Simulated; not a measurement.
# AlH2− (singlet): correlated methods under varied settings at scale of all distances = 1.778, part 2 of 2

Gaussian basis; the settings change from run to run.

## Step 8: CCSD(T) on UHF/6-31++G**

in.yaml

```yaml
crystal:
  periodic: [false, false, false]
  atoms:
    - {symbol: Al, position_ang: [0.000000, -0.144104, 0.000000]}
    - {symbol: H, position_ang: [0.000000, 1.928760, -2.192062]}
    - {symbol: H, position_ang: [0.000000, 1.928761, 2.192061]}
basis:
  gaussian: {orbitals: "6-31++G**"}
total_charge: -1
magnetization: {spin_polarized: true, initial_magnetization: 0}
correlation: {method: ccsd_t, electrons: outside_noble_gas}
accuracy: high
```

On the command line:

```console
$ dft run in.yaml --threads 1 --pin off --events-out ev --progress --plain --max-ram 2393MiB
```

The program printed:

```text
Functional definition: HF
  name "HF"
  cite "Fock, Z. Phys. 61, 126 (1930) doi:10.1007/BF01340294"
  parent pbe
  exchange = exact_x
  correlation = 0
591 factors; integrals over basis functions are off by at most 3.7e-9 eV
mean field evaluation 1: about -6608.0797 eV, gradient 7.6e0 eV
mean field evaluation 2: about -6608.0803 eV, gradient 7.6e0 eV
mean field evaluation 4: about -6609.2950 eV, gradient 5.0e-1 eV
mean field evaluation 8: about -6609.3022 eV, gradient 1.6e-3 eV
mean field evaluation 16: about -6609.3502 eV, gradient 5.2e-1 eV
mean field evaluation 32: about -6609.4300 eV, gradient 5.5e-4 eV
mean field evaluation 64: about -6609.4300 eV, gradient 2.1e-8 eV
mean field evaluation 96: about -6609.4755 eV, gradient 3.1e-8 eV
mean field evaluation 128: about -6608.9195 eV, gradient 7.9e-1 eV
mean field evaluation 160: about -6609.3346 eV, gradient 8.6e-1 eV
mean field evaluation 192: about -6603.5865 eV, gradient 9.9e0 eV
mean field evaluation 224: about -6609.4755 eV, gradient 1.4e-2 eV
mean field evaluation 256: about -6609.4221 eV, gradient 1.8e-1 eV
mean field evaluation 288: about -6608.0432 eV, gradient 9.0e-3 eV
mean field evaluation 320: about -6608.0432 eV, gradient 3.3e-3 eV
mean field evaluation 352: about -6608.9024 eV, gradient 1.4e-3 eV
mean field evaluation 384: about -6607.7768 eV, gradient 6.1e-2 eV
mean field evaluation 416: about -6603.8090 eV, gradient 3.9e0 eV
mean field evaluation 448: about -6607.4347 eV, gradient 2.4e-2 eV
mean field evaluation 480: about -6607.2879 eV, gradient 7.8e-1 eV
mean field evaluation 512: about -6608.0792 eV, gradient 3.2e0 eV
mean field evaluation 544: about -6606.3355 eV, gradient 4.4e0 eV
mean field evaluation 576: about -6606.3626 eV, gradient 6.1e-3 eV
mean field evaluation 608: about -6606.0549 eV, gradient 1.8e-2 eV
mean field evaluation 640: about -6606.0824 eV, gradient 7.1e-4 eV
mean field evaluation 672: about -6607.0624 eV, gradient 3.1e0 eV
mean field evaluation 704: about -6607.7771 eV, gradient 5.9e-3 eV
mean field evaluation 736: about -6607.4274 eV, gradient 3.1e-1 eV
mean field evaluation 768: about -6608.9040 eV, gradient 1.3e-1 eV
mean field evaluation 800: about -6607.9252 eV, gradient 1.6e0 eV
mean field evaluation 832: about -6607.7571 eV, gradient 5.6e-4 eV
mean field evaluation 864: about -6607.0879 eV, gradient 9.3e-3 eV
mean field evaluation 896: about -6608.9076 eV, gradient 3.3e-1 eV
mean field evaluation 928: about -6609.4058 eV, gradient 4.2e-2 eV
mean field evaluation 960: about -6606.8804 eV, gradient 3.7e0 eV
mean field evaluation 992: about -6608.9074 eV, gradient 7.1e-1 eV
mean field evaluation 1024: about -6608.8183 eV, gradient 5.8e-1 eV
mean field evaluation 1056: about -6607.0879 eV, gradient 5.8e-2 eV
mean field evaluation 1088: about -6608.7754 eV, gradient 1.0e-1 eV
mean field evaluation 1120: about -6608.9414 eV, gradient 1.6e-1 eV
mean field evaluation 1152: about -6608.9024 eV, gradient 2.5e-8 eV
mean field -6609.47547778 eV, -242.8937437452 hartree, gradient 2.1e-8 eV, S^2 0.793875; 34 other end points of the search recorded, 0 dependent functions left out
determinant -6609.47547778 eV, -242.8937437452 hartree, with singles and doubles -6612.02558993 eV, -242.9874586381 hartree
determinant -6609.43003590 eV, -242.8920737866 hartree, with singles and doubles -6612.05340940 eV, -242.9884809848 hartree
determinant -6608.94355001 eV, -242.8741957599 hartree, with singles and doubles -6610.89957013 eV, -242.9460781736 hartree
determinant -6608.90244790 eV, -242.8726852852 hartree, with singles and doubles -6610.88704692 eV, -242.9456179542 hartree
determinant -6608.77638148 eV, -242.8680524297 hartree, with singles and doubles -6610.75865405 eV, -242.9408996032 hartree
determinant -6608.04321878 eV, -242.8411091975 hartree, with singles and doubles -6610.01805799 eV, -242.9136831998 hartree
determinant -6607.77706434 eV, -242.8313282024 hartree, with singles and doubles -6609.89690827 eV, -242.9092310297 hartree
determinant -6607.75710457 eV, -242.8305946945 hartree, with singles and doubles -6610.06680514 eV, -242.9154746249 hartree
determinant -6607.43476205 eV, -242.8187488251 hartree, with singles and doubles -6609.94204551 eV, -242.9108897930 hartree
determinant -6607.27468203 eV, -242.8128659929 hartree, with singles and doubles -6608.89306696 eV, -242.8723405423 hartree
determinant -6607.25422111 eV, -242.8121140679 hartree, with singles and doubles -6608.68570597 eV, -242.8647201665 hartree
determinant -6607.08785276 eV, -242.8060001440 hartree, with singles and doubles -6609.53674303 eV, -242.8959952014 hartree
determinant -6606.71608862 eV, -242.7923380637 hartree, with singles and doubles -6608.65844692 eV, -242.8637184146 hartree
determinant -6606.36256465 eV, -242.7793462974 hartree, with singles and doubles -6608.02406135 eV, -242.8404051751 hartree
determinant -6606.08238353 eV, -242.7690498311 hartree, with singles and doubles -6607.93637360 eV, -242.8371827097 hartree
determinant -6606.05487328 eV, -242.7680388483 hartree, with singles and doubles -6607.61950398 eV, -242.8255379658 hartree
determinant -6609.47547778 eV, -242.8937437452 hartree, with singles and doubles -6612.07213818 eV, -242.9891692547 hartree
determinant -6609.43003590 eV, -242.8920737866 hartree, with singles and doubles -6612.09134287 eV, -242.9898750142 hartree
determinant -6609.40586064 eV, -242.8911853622 hartree, with singles and doubles -6612.05185139 eV, -242.9884237287 hartree
determinant -6609.40586064 eV, -242.8911853622 hartree, with singles and doubles -6612.09120178 eV, -242.9898698292 hartree
determinant -6609.30218016 eV, -242.8873751749 hartree, with singles and doubles -6612.11859584 eV, -242.9908765420 hartree
5 core orbitals not correlated: weight in the atoms' cores, before any rotation towards them, 1.000 or more for the frozen orbitals, at most 0.000 for the correlated occupied ones
reference -6609.47547778 eV, -242.8937437452 hartree; 3, 3 occupied and 27, 27 virtual orbitals, 591 factors
second order -1.46164286 eV of doubles, -0.00000000 eV of singles
cycle   1  -2.59665995 eV  change    4.5e-7 eV  update   4.0e-6
cycle   2  -2.59666014 eV  change   -1.9e-7 eV  update   3.0e-6
cycle   3  -2.59666062 eV  change   -4.8e-7 eV  update   1.5e-6
cycle   4  -2.59666085 eV  change   -2.3e-7 eV  update   7.3e-7
cycle   5  -2.59666075 eV  change    9.7e-8 eV  update   3.5e-7
cycle   6  -2.59666072 eV  change    2.9e-8 eV  update   2.4e-7
cycle   7  -2.59666074 eV  change   -1.7e-8 eV  update   1.4e-7
cycle   8  -2.59666077 eV  change   -2.9e-8 eV  update   8.6e-8
cycle   9  -2.59666079 eV  change   -2.2e-8 eV  update   7.0e-8
cycle  10  -2.59666081 eV  change   -1.9e-8 eV  update   4.7e-8
cycle  11  -2.59666080 eV  change    9.1e-9 eV  update   1.4e-7
cycle  12  -2.59666078 eV  change    1.8e-8 eV  update   6.8e-8
cycle  13  -2.59666076 eV  change    2.2e-8 eV  update   3.5e-8
cycle  14  -2.59666074 eV  change    2.3e-8 eV  update   2.0e-8
cycle  15  -2.59666072 eV  change    1.3e-8 eV  update   1.1e-8
cycle  16  -2.59666072 eV  change    5.8e-9 eV  update   6.6e-9
cycle  17  -2.59666071 eV  change    8.6e-9 eV  update   4.3e-9
cycle  18  -2.59666071 eV  change    2.5e-9 eV  update   2.5e-9
cycle  19  -2.59666070 eV  change    3.2e-9 eV  update   1.7e-9
cycle  20  -2.59666070 eV  change    4.4e-9 eV  update   1.0e-9
cycle  21  -2.59666070 eV  change    2.3e-9 eV  update  5.3e-10
cycle  22  -2.59666070 eV  change   6.0e-10 eV  update  2.3e-10
cycle  23  -2.59666070 eV  change   1.4e-10 eV  update  1.2e-10
perturbative correction -0.09759074 eV, -0.0035863936 hartree
Total energy: -6612.16972922 eV, -242.9927556593 hartree
```

Wall time 6 s (1 thread of Arm Neoverse V1, shared host).

From the report: ⟨S²⟩ of the determinant 0.794 (pure singlet: 0.00); correlation -2.6943 eV; T1 0.127; largest double amplitude 0.08. The determinant is far from a pure spin state, so its energy mixes those of several spin states (harmless only where they are near-degenerate, as at dissociation).

## Step 9: CCSD on RHF/aug-cc-pVDZ

in.yaml

```yaml
crystal:
  periodic: [false, false, false]
  atoms:
    - {symbol: Al, position_ang: [0.000000, -0.144104, 0.000000]}
    - {symbol: H, position_ang: [0.000000, 1.928760, -2.192062]}
    - {symbol: H, position_ang: [0.000000, 1.928761, 2.192061]}
basis:
  gaussian: {orbitals: aug-cc-pVDZ}
total_charge: -1
magnetization: {spin_polarized: false}
correlation: {method: ccsd, electrons: outside_noble_gas}
scf: {omitted_lower_state_checks: [cluster_reference]}
output: {forces: true}
```

The command is unchanged.

The program printed:

```text
Functional definition: HF
  name "HF"
  cite "Fock, Z. Phys. 61, 126 (1930) doi:10.1007/BF01340294"
  parent pbe
  exchange = exact_x
  correlation = 0
these checks for a lower state are left out or cut short: cluster_reference
439 factors; integrals over basis functions are off by at most 5.2e-4 eV
mean field evaluation 1: about -6608.4873 eV, gradient 1.1e1 eV
mean field evaluation 2: about -6608.4873 eV, gradient 1.1e1 eV
mean field evaluation 4: about -6609.7815 eV, gradient 7.8e-1 eV
mean field evaluation 8: about -6609.7917 eV, gradient 7.6e-4 eV
mean field -6609.79172876 eV, -242.9053657540 hartree, gradient 7.5e-7 eV, S^2 0.000000; 0 other end points of the search recorded, 0 dependent functions left out; unrestricted orbitals would lower it
5 core orbitals not correlated: weight in the atoms' cores, before any rotation towards them, 1.000 or more for the frozen orbitals, at most 0.000 for the correlated occupied ones
reference -6609.79172876 eV, -242.9053657540 hartree; 3, 3 occupied and 37, 37 virtual orbitals, 439 factors
second order -2.35932528 eV of doubles, -0.00000000 eV of singles
cycle   1  -2.96948961 eV  change   -6.1e-1 eV  update   1.1e-1
cycle   2  -3.32834660 eV  change   -3.6e-1 eV  update   5.3e-2
cycle   3  -3.39362313 eV  change   -6.5e-2 eV  update   2.8e-2
cycle   4  -3.40292004 eV  change   -9.3e-3 eV  update   1.4e-2
cycle   5  -3.40598875 eV  change   -3.1e-3 eV  update   5.6e-3
cycle   6  -3.40578726 eV  change    2.0e-4 eV  update   2.5e-3
cycle   7  -3.40457260 eV  change    1.2e-3 eV  update   7.9e-4
cycle   8  -3.40509879 eV  change   -5.3e-4 eV  update   3.1e-4
cycle   9  -3.40533001 eV  change   -2.3e-4 eV  update   1.2e-4
cycle  10  -3.40519482 eV  change    1.4e-4 eV  update   5.1e-5
cycle  11  -3.40519506 eV  change   -2.4e-7 eV  update   2.0e-5
cycle  12  -3.40519430 eV  change    7.7e-7 eV  update   9.4e-6
cycle  13  -3.40520252 eV  change   -8.2e-6 eV  update   4.1e-6
cycle  14  -3.40520396 eV  change   -1.4e-6 eV  update   2.3e-6
the calculation of the forces begins
Total energy: -6613.19693272 eV, -243.0305046914 hartree
Atom 0 at     0.000000    -0.144104     0.000000 Å, force     0.000000     1.553211    -0.000000 eV/Å
Atom 1 at     0.000000     1.928760    -2.192062 Å, force    -0.000000    -0.776605     0.678536 eV/Å
Atom 2 at     0.000000     1.928761     2.192061 Å, force     0.000000    -0.776606    -0.678536 eV/Å
Dipole moment:     0.000000    -1.777570     0.000000 e Å
Checks for a lower state left out: cluster_reference
```

It took 0.72 s on 1 thread of Arm Neoverse V1, shared host.

From the report: correlation -3.4052 eV; T1 0.048; largest double amplitude 0.08.

## Step 10: NEVPT4(SD)(6,5)/6-31G*

in.yaml

```yaml
crystal:
  periodic: [false, false, false]
  atoms:
    - {symbol: Al, position_ang: [0.000000, -0.144104, 0.000000]}
    - {symbol: H, position_ang: [0.000000, 1.928760, -2.192062]}
    - {symbol: H, position_ang: [0.000000, 1.928761, 2.192061]}
basis:
  gaussian: {orbitals: "6-31G*"}
total_charge: -1
correlation: {method: fic_nevpt4_sd, electrons: all, active_space: {window: {electrons: 6, orbitals: 5}}}
scf: {lower_state_search: light}
```

Same command.

The program printed:

```text
Functional definition: HF
  name "HF"
  cite "Fock, Z. Phys. 61, 126 (1930) doi:10.1007/BF01340294"
  parent pbe
  exchange = exact_x
  correlation = 0
231 factors; integrals over basis functions are off by at most 2.4e-4 eV
mean field evaluation 1: about -6606.7863 eV, gradient 1.2e1 eV
mean field evaluation 2: about -6606.7868 eV, gradient 1.2e1 eV
mean field evaluation 4: about -6608.5002 eV, gradient 8.4e-1 eV
mean field evaluation 8: about -6608.5069 eV, gradient 6.7e-4 eV
mean field -6608.50689171 eV, -242.8581488633 hartree, gradient 4.0e-6 eV, S^2 0.000000; 0 other end points of the search recorded, 0 dependent functions left out; unrestricted orbitals would lower it
reference -6608.50689171 eV, -242.8581488633 hartree; 8, 8 occupied and 15, 15 virtual orbitals, 231 factors
state -6610.18682089 eV, -242.9198851222 hartree
state -6610.18682089 eV, -242.9198851222 hartree; corrected -6611.57703120 eV, -242.9709744088 hartree
Total energy: -6611.57703120 eV, -242.9709744088 hartree
```

Wall time 0.66 s (1 thread of Arm Neoverse V1, shared host).

From the report: 52 determinants; active occupations 2.00, 1.85, 1.85, 0.16, 0.15.

## Step 11: All runs side by side


```csv
level,correlated,functions,energy (eV),from FCI (meV),time
"NEVPT4(SD)(6,3)/6-31G",outside noble gas,17,-6610.3132,,0.21 s
BCCD on UHF/6-31G,all,17,-6610.9351,,0.9 s
CCSD(T) on RHF/cc-pVTZ,valence,62,-6613.3451,,2 s
BCCD on UHF/def2-mTZVP,outside noble gas,28,-6612.0439,,2.6 s
"NEVPT2(6,5)/STO-3G (excited root 2 of an average)",valence,11,-6517.7236,,0.27 s
"NEVPT2(2,4)/6-31++G**",valence,35,-6611.3237,,0.27 s
CCSD(T) on UHF/6-31++G**,outside noble gas,35,-6612.1697,74.5,6 s
CCSD on RHF/aug-cc-pVDZ,outside noble gas,45,-6613.1969,,0.72 s
"NEVPT4(SD)(6,5)/6-31G*",all,23,-6611.5770,,0.66 s
```

## Step 12: Results

This closing draws on all 2 parts.

| quantity | value |
| --- | --- |
| runs | 9 |
| quickest | NEVPT4(SD)(6,3)/6-31G, 0.21 s |
| slowest | CCSD(T) on UHF/6-31++G**, 6 s |

What this shows: Total energies in different bases, with other cores or another treatment of relativity can't be set against each other. CCSD(T) on UHF/6-31++G** took 29 times as long as NEVPT4(SD)(6,3)/6-31G; the jobs differ in more than the method.
